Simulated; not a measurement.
**CH₃S (doublet): one geometry, many settings at a displaced geometry (v2)**

What do other methods and options give for CH₃S (doublet) at this geometry, and how long do they take?

The runs use an electronic-structure code, Gaussian basis; the settings change from run to run.

19 further runs of the same task are left out: 10 that didn't finish, 9 set aside as unsound or not needed. Runs told in other sessions of the task aren't counted.

## Step 1: The geometry

The geometry is a PBE0/def2-TZVP stationary point (not a proven minimum) with its atoms shifted at random (size 0.100 Å).

5 atoms, charge 0, spin multiplicity 2.

Atoms are counted from 1 here; the program's logs count them from 0.

Bond lengths: C1–S2 1.703 Å, C1–H3 1.062 Å, C1–H4 1.159 Å, S2–H5 1.263 Å. Angles: S2–C1–H3 121.7°, S2–C1–H4 115.9°, H3–C1–H4 121.3°, C1–S2–H5 103.2°.

## Step 2: NEVPT2(17,9)/STO-3G

in.yaml reads:

```yaml
crystal:
  periodic: [false, false, false]
  atoms:
    - {symbol: C, position_ang: [0.116559, 0.048226, 1.172898]}
    - {symbol: S, position_ang: [-0.048315, -0.054697, -0.519275]}
    - {symbol: H, position_ang: [0.028306, 0.973547, 1.686920]}
    - {symbol: H, position_ang: [0.111414, -0.959930, 1.743892]}
    - {symbol: H, position_ang: [0.008356, 1.151768, -0.887776]}
basis:
  gaussian: {orbitals: STO-3G}
magnetization: {spin_polarized: false, initial_magnetization: 1}
correlation: {method: sc_nevpt2, electrons: all, active_space: {window: {electrons: 17, orbitals: 9}, states: [{multiplicity: 2, weights: [1, 1, 1]}], root: 0}}
```

Launch:

```
dft run in.yaml --threads 1 --pin off --events-out ev --progress --plain --max-ram 2393MiB
```

Output:

```text
Functional definition: HF
  name "HF"
  cite "Fock, Z. Phys. 61, 126 (1930) doi:10.1007/BF01340294"
  parent pbe
  exchange = exact_x
  correlation = 0
281 factors; integrals over basis functions are off by at most 3.2e-8 eV
mean field evaluation 1: about -11761.2757 eV, gradient 9.2e0 eV
mean field evaluation 2: about -11761.3224 eV, gradient 9.2e0 eV
mean field evaluation 4: about -11761.8955 eV, gradient 6.1e-1 eV
mean field evaluation 8: about -11761.9002 eV, gradient 1.4e-5 eV
mean field -11761.90016689 eV, -432.2418586308 hartree, gradient 1.5e-6 eV, S^2 0.750000; 0 other end points of the search recorded, 0 dependent functions left out
reference -11761.90016689 eV, -432.2418586308 hartree; 13, 12 occupied and 4, 5 virtual orbitals, 281 factors
state -11761.30199726 eV, -432.2198763024 hartree
state -11754.19581776 eV, -431.9587290227 hartree
state -11753.32550492 eV, -431.9267456157 hartree
state -11761.30199726 eV, -432.2198763024 hartree; corrected -11763.32279505 eV, -432.2941392514 hartree
state -11754.19581776 eV, -431.9587290227 hartree; corrected -11755.85570216 eV, -432.0197286492 hartree
state -11753.32550492 eV, -431.9267456157 hartree; corrected -11754.65246736 eV, -431.9755105860 hartree
WARN: 6 active orbitals are nearly empty or full. The corrections depend on them more than the energy does, and are more stable in an active space without them
Total energy: -11763.32279505 eV, -432.2941392514 hartree
```

It took 1.3 s on 1 thread of Intel Xeon at 2.60GHz, shared host.

From the report: 9 determinants; active occupations (of the averaged states) 2.00, 2.00, 2.00, 2.00, 2.00, 2.00, 1.67, 1.67, 1.67. The report marks this result as in doubt.

## Step 3: MRCISD+Q(relaxed)(13,8)/STO-3G

Changes to in.yaml since step 2:

```diff
@@ -11,2 +11,3 @@
 magnetization: {spin_polarized: false, initial_magnetization: 1}
-correlation: {method: sc_nevpt2, electrons: all, active_space: {window: {electrons: 17, orbitals: 9}, states: [{multiplicity: 2, weights: [1, 1, 1]}], root: 0}}
+correlation: {method: fic_mrcisd_q_relaxed, electrons: valence, active_space: {window: {electrons: 13, orbitals: 8}, states: [{multiplicity: 2, weights: [1, 1, 1, 0.5]}, {multiplicity: 4, weights: [1]}], root: 0}}
+scf: {lower_state_search: light}
```

Launched as before.

Output:

```text
Functional definition: HF
  name "HF"
  cite "Fock, Z. Phys. 61, 126 (1930) doi:10.1007/BF01340294"
  parent pbe
  exchange = exact_x
  correlation = 0
281 factors; integrals over basis functions are off by at most 3.2e-8 eV
mean field evaluation 1: about -11761.2757 eV, gradient 9.2e0 eV
mean field evaluation 2: about -11761.3224 eV, gradient 9.2e0 eV
mean field evaluation 4: about -11761.8955 eV, gradient 6.1e-1 eV
mean field evaluation 8: about -11761.9002 eV, gradient 1.4e-5 eV
mean field -11761.90016689 eV, -432.2418586308 hartree, gradient 1.5e-6 eV, S^2 0.750000; 0 other end points of the search recorded, 0 dependent functions left out
reference -11761.90016689 eV, -432.2418586308 hartree; 13, 12 occupied and 4, 5 virtual orbitals, 281 factors
state -11762.52899357 eV, -432.2649675852 hartree
state -11755.31164722 eV, -431.9997349990 hartree
state -11754.42807740 eV, -431.9672644070 hartree
state -11753.78645975 eV, -431.9436853933 hartree
contracted CI cycle   1: correlation 0.00000000 eV, 0.0000000000 hartree, residual 9.26e0 eV
contracted CI cycle   2: correlation -1.75830168 eV, -0.0646163951 hartree, residual 2.26e0 eV
contracted CI cycle   3: correlation -1.85916675 eV, -0.0683231178 hartree, residual 6.31e-1 eV
contracted CI cycle   4: correlation -1.86749953 eV, -0.0686293420 hartree, residual 2.27e-1 eV
contracted CI cycle   5: correlation -1.86854483 eV, -0.0686677559 hartree, residual 6.30e-2 eV
contracted CI cycle   6: correlation -1.86861592 eV, -0.0686703684 hartree, residual 2.46e-2 eV
contracted CI cycle   7: correlation -1.86862761 eV, -0.0686707980 hartree, residual 8.15e-3 eV
contracted CI cycle   8: correlation -1.86862889 eV, -0.0686708452 hartree, residual 2.38e-3 eV
contracted CI cycle   9: correlation -1.86862900 eV, -0.0686708490 hartree, residual 7.76e-4 eV
state -11762.52899357 eV, -432.2649675852 hartree; corrected -11764.48086509 eV, -432.3366975404 hartree
contracted CI cycle   1: correlation -0.00000000 eV, -0.0000000000 hartree, residual 9.08e0 eV
contracted CI cycle   2: correlation -1.67861418 eV, -0.0616879335 hartree, residual 2.38e0 eV
contracted CI cycle   3: correlation -1.78838357 eV, -0.0657218840 hartree, residual 8.63e-1 eV
contracted CI cycle   4: correlation -1.80371109 eV, -0.0662851599 hartree, residual 3.39e-1 eV
contracted CI cycle   5: correlation -1.80733683 eV, -0.0664184035 hartree, residual 2.10e-1 eV
contracted CI cycle   6: correlation -1.80673737 eV, -0.0663963738 hartree, residual 1.36e-1 eV
contracted CI cycle   7: correlation -1.80695620 eV, -0.0664044154 hartree, residual 7.71e-2 eV
contracted CI cycle   8: correlation -1.80709916 eV, -0.0664096693 hartree, residual 3.53e-2 eV
contracted CI cycle   9: correlation -1.80713726 eV, -0.0664110692 hartree, residual 1.78e-2 eV
contracted CI cycle  10: correlation -1.80714653 eV, -0.0664114102 hartree, residual 9.39e-3 eV
contracted CI cycle  11: correlation -1.80714927 eV, -0.0664115108 hartree, residual 5.36e-3 eV
contracted CI cycle  12: correlation -1.80715015 eV, -0.0664115432 hartree, residual 2.84e-3 eV
contracted CI cycle  13: correlation -1.80715035 eV, -0.0664115504 hartree, residual 1.20e-3 eV
state -11755.31164722 eV, -431.9997349990 hartree; corrected -11757.20058784 eV, -432.0691522862 hartree
contracted CI cycle   1: correlation 0.00000000 eV, 0.0000000000 hartree, residual 9.06e0 eV
contracted CI cycle   2: correlation -1.71303981 eV, -0.0629530518 hartree, residual 2.24e0 eV
contracted CI cycle   3: correlation -1.82268213 eV, -0.0669823329 hartree, residual 7.62e-1 eV
contracted CI cycle   4: correlation -1.83737148 eV, -0.0675221563 hartree, residual 3.86e-1 eV
contracted CI cycle   5: correlation -1.84307443 eV, -0.0677317359 hartree, residual 2.52e-1 eV
contracted CI cycle   6: correlation -1.84587271 eV, -0.0678345709 hartree, residual 2.09e-1 eV
contracted CI cycle   7: correlation -1.84745386 eV, -0.0678926771 hartree, residual 1.46e-1 eV
contracted CI cycle   8: correlation -1.84789416 eV, -0.0679088579 hartree, residual 8.05e-2 eV
contracted CI cycle   9: correlation -1.84859719 eV, -0.0679346936 hartree, residual 2.39e-1 eV
contracted CI cycle  10: correlation -1.84880339 eV, -0.0679422713 hartree, residual 5.52e-1 eV
contracted CI cycle  11: correlation -1.84836901 eV, -0.0679263082 hartree, residual 5.49e-2 eV
contracted CI cycle  12: correlation -1.84845203 eV, -0.0679293592 hartree, residual 2.88e-2 eV
contracted CI cycle  13: correlation -1.84847466 eV, -0.0679301909 hartree, residual 1.36e-2 eV
contracted CI cycle  14: correlation -1.84848082 eV, -0.0679304173 hartree, residual 7.14e-3 eV
contracted CI cycle  15: correlation -1.84848220 eV, -0.0679304679 hartree, residual 3.21e-3 eV
contracted CI cycle  16: correlation -1.84848253 eV, -0.0679304799 hartree, residual 1.67e-3 eV
state -11754.42807740 eV, -431.9672644070 hartree; corrected -11756.37645229 eV, -432.0388658634 hartree
contracted CI cycle   1: correlation 0.00000000 eV, 0.0000000000 hartree, residual 8.90e0 eV
contracted CI cycle   2: correlation -1.65494029 eV, -0.0608179340 hartree, residual 2.26e0 eV
contracted CI cycle   3: correlation -1.76887501 eV, -0.0650049576 hartree, residual 8.22e-1 eV
contracted CI cycle   4: correlation -1.78881535 eV, -0.0657377515 hartree, residual 4.79e-1 eV
contracted CI cycle   5: correlation -1.80687495 eV, -0.0664014296 hartree, residual 6.65e-1 eV
contracted CI cycle   6: correlation -1.83206007 eV, -0.0673269656 hartree, residual 7.05e-1 eV
contracted CI cycle   7: correlation -1.85143656 eV, -0.0680390388 hartree, residual 5.16e-1 eV
contracted CI cycle   8: correlation -1.86726793 eV, -0.0686208308 hartree, residual 6.13e-1 eV
contracted CI cycle   9: correlation -1.73556718 eV, -0.0637809176 hartree, residual 2.48e0 eV
contracted CI cycle  10: correlation -1.82329872 eV, -0.0670049922 hartree, residual 7.02e-1 eV
contracted CI cycle  11: correlation -1.83265651 eV, -0.0673488845 hartree, residual 3.61e-1 eV
contracted CI cycle  12: correlation -1.84686477 eV, -0.0678710286 hartree, residual 1.53e0 eV
contracted CI cycle  13: correlation -1.86605702 eV, -0.0685763308 hartree, residual 2.84e0 eV
contracted CI cycle  14: correlation -1.84283646 eV, -0.0677229906 hartree, residual 2.51e-1 eV
contracted CI cycle  15: correlation -1.84501107 eV, -0.0678029064 hartree, residual 3.95e-1 eV
contracted CI cycle  16: correlation -1.78351017 eV, -0.0655427899 hartree, residual 2.08e0 eV
contracted CI cycle  17: correlation -1.83127863 eV, -0.0672982484 hartree, residual 7.68e-1 eV
contracted CI cycle  18: correlation -1.83673315 eV, -0.0674986983 hartree, residual 4.31e-1 eV
contracted CI cycle  19: correlation -1.83561441 eV, -0.0674575855 hartree, residual 2.48e-1 eV
contracted CI cycle  20: correlation -1.83648603 eV, -0.0674896168 hartree, residual 2.32e-1 eV
contracted CI cycle  21: correlation -1.83942231 eV, -0.0675975231 hartree, residual 2.08e-1 eV
contracted CI cycle  22: correlation -1.84163865 eV, -0.0676789722 hartree, residual 2.09e-1 eV
contracted CI cycle  23: correlation -1.81248162 eV, -0.0666074710 hartree, residual 2.14e0 eV
contracted CI cycle  24: correlation -1.80304237 eV, -0.0662605850 hartree, residual 1.52e0 eV
contracted CI cycle  25: correlation -1.81439055 eV, -0.0666776230 hartree, residual 2.00e0 eV
contracted CI cycle  26: correlation -1.83853988 eV, -0.0675650945 hartree, residual 3.32e-1 eV
contracted CI cycle  27: correlation -1.84488456 eV, -0.0677982571 hartree, residual 5.41e-1 eV
contracted CI cycle  28: correlation -1.85158142 eV, -0.0680443620 hartree, residual 5.76e-1 eV
contracted CI cycle  29: correlation -1.84873235 eV, -0.0679396607 hartree, residual 2.62e-1 eV
contracted CI cycle  30: correlation -1.85206652 eV, -0.0680621893 hartree, residual 3.73e-1 eV
contracted CI cycle  31: correlation -1.85654485 eV, -0.0682267648 hartree, residual 4.13e-1 eV
contracted CI cycle  32: correlation -1.83660742 eV, -0.0674940777 hartree, residual 1.23e0 eV
contracted CI cycle  33: correlation -1.83661143 eV, -0.0674942251 hartree, residual 1.21e0 eV
contracted CI cycle  34: correlation -1.83516765 eV, -0.0674411673 hartree, residual 1.36e0 eV
contracted CI cycle  35: correlation -1.83521363 eV, -0.0674428568 hartree, residual 1.30e0 eV
contracted CI cycle  36: correlation -1.83423911 eV, -0.0674070440 hartree, residual 1.27e0 eV
contracted CI cycle  37: correlation -1.83438049 eV, -0.0674122396 hartree, residual 1.17e0 eV
contracted CI cycle  38: correlation -1.83404781 eV, -0.0674000139 hartree, residual 1.08e0 eV
contracted CI cycle  39: correlation -1.83432533 eV, -0.0674102126 hartree, residual 9.53e-1 eV
contracted CI cycle  40: correlation -1.83430823 eV, -0.0674095840 hartree, residual 9.25e-1 eV
contracted CI cycle  41: correlation -1.83474007 eV, -0.0674254538 hartree, residual 7.98e-1 eV
contracted CI cycle  42: correlation -1.83466827 eV, -0.0674228154 hartree, residual 8.68e-1 eV
contracted CI cycle  43: correlation -1.83522215 eV, -0.0674431700 hartree, residual 7.51e-1 eV
contracted CI cycle  44: correlation -1.83482333 eV, -0.0674285138 hartree, residual 9.67e-1 eV
contracted CI cycle  45: correlation -1.83549942 eV, -0.0674533595 hartree, residual 8.40e-1 eV
contracted CI cycle  46: correlation -1.83423141 eV, -0.0674067611 hartree, residual 1.46e0 eV
contracted CI cycle  47: correlation -1.83520965 eV, -0.0674427108 hartree, residual 1.23e0 eV
contracted CI cycle  48: correlation -1.82811594 eV, -0.0671820218 hartree, residual 4.30e0 eV
contracted CI cycle  49: correlation -1.83197854 eV, -0.0673239696 hartree, residual 3.28e0 eV
contracted CI cycle  50: correlation -1.84065086 eV, -0.0676426714 hartree, residual 3.26e-1 eV
contracted CI cycle  51: correlation -1.84253139 eV, -0.0677117797 hartree, residual 5.91e-1 eV
contracted CI cycle  52: correlation -1.83659406 eV, -0.0674935868 hartree, residual 2.78e0 eV
contracted CI cycle  53: correlation -1.84153449 eV, -0.0676751444 hartree, residual 2.39e-1 eV
contracted CI cycle  54: correlation -1.84190864 eV, -0.0676888939 hartree, residual 2.20e-1 eV
contracted CI cycle  55: correlation -1.84188116 eV, -0.0676878842 hartree, residual 1.67e-1 eV
contracted CI cycle  56: correlation -1.84196965 eV, -0.0676911361 hartree, residual 2.59e-1 eV
contracted CI cycle  57: correlation -1.84247398 eV, -0.0677096698 hartree, residual 2.20e-1 eV
contracted CI cycle  58: correlation -1.84167312 eV, -0.0676802388 hartree, residual 4.50e-1 eV
contracted CI cycle  59: correlation -1.84177665 eV, -0.0676840434 hartree, residual 5.27e-1 eV
contracted CI cycle  60: correlation -1.85375796 eV, -0.0681243483 hartree, residual 1.96e0 eV
contracted CI cycle  61: correlation -1.83878452 eV, -0.0675740847 hartree, residual 7.83e-1 eV
contracted CI cycle  62: correlation -1.83929933 eV, -0.0675930035 hartree, residual 1.00e0 eV
contracted CI cycle  63: correlation -1.83478871 eV, -0.0674272413 hartree, residual 5.36e-1 eV
contracted CI cycle  64: correlation -1.83784788 eV, -0.0675396640 hartree, residual 3.22e-1 eV
contracted CI cycle  65: correlation -1.83876714 eV, -0.0675734462 hartree, residual 2.14e-1 eV
contracted CI cycle  66: correlation -1.83737928 eV, -0.0675224430 hartree, residual 8.40e-1 eV
contracted CI cycle  67: correlation -1.83748260 eV, -0.0675262401 hartree, residual 7.05e-1 eV
contracted CI cycle  68: correlation -1.84044909 eV, -0.0676352565 hartree, residual 1.88e-1 eV
contracted CI cycle  69: correlation -1.84167178 eV, -0.0676801898 hartree, residual 2.92e-1 eV
contracted CI cycle  70: correlation -1.84981787 eV, -0.0679795530 hartree, residual 1.04e0 eV
contracted CI cycle  71: correlation -1.84986074 eV, -0.0679811284 hartree, residual 9.70e-1 eV
contracted CI cycle  72: correlation -1.84949576 eV, -0.0679677154 hartree, residual 7.34e-1 eV
contracted CI cycle  73: correlation -1.82981300 eV, -0.0672443874 hartree, residual 6.74e-1 eV
contracted CI cycle  74: correlation -1.83606725 eV, -0.0674742270 hartree, residual 2.68e-1 eV
contracted CI cycle  75: correlation -1.83721573 eV, -0.0675164326 hartree, residual 2.02e-1 eV
contracted CI cycle  76: correlation -1.83890254 eV, -0.0675784218 hartree, residual 5.29e-1 eV
contracted CI cycle  77: correlation -1.83791774 eV, -0.0675422311 hartree, residual 1.30e-1 eV
contracted CI cycle  78: correlation -1.83839159 eV, -0.0675596447 hartree, residual 2.30e-1 eV
contracted CI cycle  79: correlation -1.83312669 eV, -0.0673661633 hartree, residual 6.50e-1 eV
contracted CI cycle  80: correlation -1.83657745 eV, -0.0674929763 hartree, residual 1.46e-1 eV
contracted CI cycle  81: correlation -1.83753224 eV, -0.0675280645 hartree, residual 1.92e-1 eV
contracted CI cycle  82: correlation -1.83730442 eV, -0.0675196922 hartree, residual 8.44e-2 eV
contracted CI cycle  83: correlation -1.83740158 eV, -0.0675232625 hartree, residual 9.57e-2 eV
contracted CI cycle  84: correlation -1.83766034 eV, -0.0675327721 hartree, residual 7.45e-2 eV
contracted CI cycle  85: correlation -1.83785580 eV, -0.0675399548 hartree, residual 9.30e-2 eV
contracted CI cycle  86: correlation -1.83359820 eV, -0.0673834910 hartree, residual 1.40e0 eV
contracted CI cycle  87: correlation -1.83729979 eV, -0.0675195219 hartree, residual 1.33e-1 eV
contracted CI cycle  88: correlation -1.83726366 eV, -0.0675181940 hartree, residual 1.03e-1 eV
contracted CI cycle  89: correlation -1.83749328 eV, -0.0675266324 hartree, residual 6.77e-2 eV
contracted CI cycle  90: correlation -1.83761110 eV, -0.0675309624 hartree, residual 4.14e-2 eV
contracted CI cycle  91: correlation -1.83767457 eV, -0.0675332947 hartree, residual 3.70e-2 eV
contracted CI cycle  92: correlation -1.83770799 eV, -0.0675345229 hartree, residual 2.12e-2 eV
contracted CI cycle  93: correlation -1.83771947 eV, -0.0675349450 hartree, residual 1.22e-2 eV
contracted CI cycle  94: correlation -1.83772486 eV, -0.0675351430 hartree, residual 8.97e-3 eV
contracted CI cycle  95: correlation -1.83772713 eV, -0.0675352265 hartree, residual 7.21e-3 eV
contracted CI cycle  96: correlation -1.83772285 eV, -0.0675350692 hartree, residual 2.01e-2 eV
contracted CI cycle  97: correlation -1.83772741 eV, -0.0675352365 hartree, residual 3.83e-2 eV
contracted CI cycle  98: correlation -1.83771499 eV, -0.0675347802 hartree, residual 1.84e-2 eV
contracted CI cycle  99: correlation -1.83771975 eV, -0.0675349551 hartree, residual 9.68e-3 eV
contracted CI cycle 100: correlation -1.83772124 eV, -0.0675350100 hartree, residual 3.32e-3 eV
contracted CI cycle 101: correlation -1.83772159 eV, -0.0675350228 hartree, residual 1.97e-3 eV
contracted CI cycle 102: correlation -1.83772171 eV, -0.0675350273 hartree, residual 1.19e-3 eV
contracted CI cycle 103: correlation -1.83772175 eV, -0.0675350288 hartree, residual 9.78e-4 eV
contracted CI cycle 104: correlation -1.83772180 eV, -0.0675350307 hartree, residual 1.12e-3 eV
contracted CI cycle 105: correlation -1.83772183 eV, -0.0675350315 hartree, residual 1.31e-3 eV
contracted CI cycle 106: correlation -1.83772179 eV, -0.0675350302 hartree, residual 2.19e-3 eV
contracted CI cycle 107: correlation -1.83772205 eV, -0.0675350397 hartree, residual 9.37e-3 eV
contracted CI cycle 108: correlation -1.83772168 eV, -0.0675350261 hartree, residual 1.59e-3 eV
contracted CI cycle 109: correlation -1.83772174 eV, -0.0675350283 hartree, residual 8.72e-4 eV
contracted CI cycle 110: correlation -1.83772176 eV, -0.0675350291 hartree, residual 5.84e-4 eV
contracted CI cycle 111: correlation -1.83772177 eV, -0.0675350295 hartree, residual 3.91e-4 eV
contracted CI cycle 112: correlation -1.83772178 eV, -0.0675350297 hartree, residual 3.01e-4 eV
contracted CI cycle 113: correlation -1.83772178 eV, -0.0675350298 hartree, residual 2.44e-4 eV
contracted CI cycle 114: correlation -1.83772178 eV, -0.0675350298 hartree, residual 1.82e-4 eV
contracted CI cycle 115: correlation -1.83772178 eV, -0.0675350298 hartree, residual 9.85e-5 eV
state -11753.78645975 eV, -431.9436853933 hartree; corrected -11755.77333346 eV, -432.0167016552 hartree
state -11752.14112588 eV, -431.8832204886 hartree
contracted CI cycle   1: correlation 0.00000000 eV, 0.0000000000 hartree, residual 8.93e0 eV
contracted CI cycle   2: correlation -1.73789286 eV, -0.0638663846 hartree, residual 2.05e0 eV
contracted CI cycle   3: correlation -1.83155462 eV, -0.0673083907 hartree, residual 4.69e-1 eV
contracted CI cycle   4: correlation -1.83779327 eV, -0.0675376571 hartree, residual 1.91e-1 eV
contracted CI cycle   5: correlation -1.83935273 eV, -0.0675949660 hartree, residual 1.45e-1 eV
contracted CI cycle   6: correlation -1.84053200 eV, -0.0676383033 hartree, residual 1.37e-1 eV
contracted CI cycle   7: correlation -1.84132040 eV, -0.0676672765 hartree, residual 7.33e-2 eV
contracted CI cycle   8: correlation -1.84146423 eV, -0.0676725621 hartree, residual 3.66e-2 eV
contracted CI cycle   9: correlation -1.84149913 eV, -0.0676738447 hartree, residual 1.35e-2 eV
contracted CI cycle  10: correlation -1.84150431 eV, -0.0676740352 hartree, residual 4.99e-3 eV
contracted CI cycle  11: correlation -1.84150529 eV, -0.0676740713 hartree, residual 2.64e-3 eV
contracted CI cycle  12: correlation -1.84150560 eV, -0.0676740826 hartree, residual 1.36e-3 eV
state -11752.14112588 eV, -431.8832204886 hartree; corrected -11754.08145505 eV, -431.9545262704 hartree
Total energy: -11764.48086509 eV, -432.3366975404 hartree
```

It took 12 s on 1 thread of Intel Xeon at 2.60GHz, shared host; peak memory 0.27 GiB.

From the report: 224 determinants; active occupations (of the averaged states) 2.00, 2.00, 2.00, 1.99, 1.84, 1.53, 1.18, 0.45.

(Continued in part 2 of 2.)
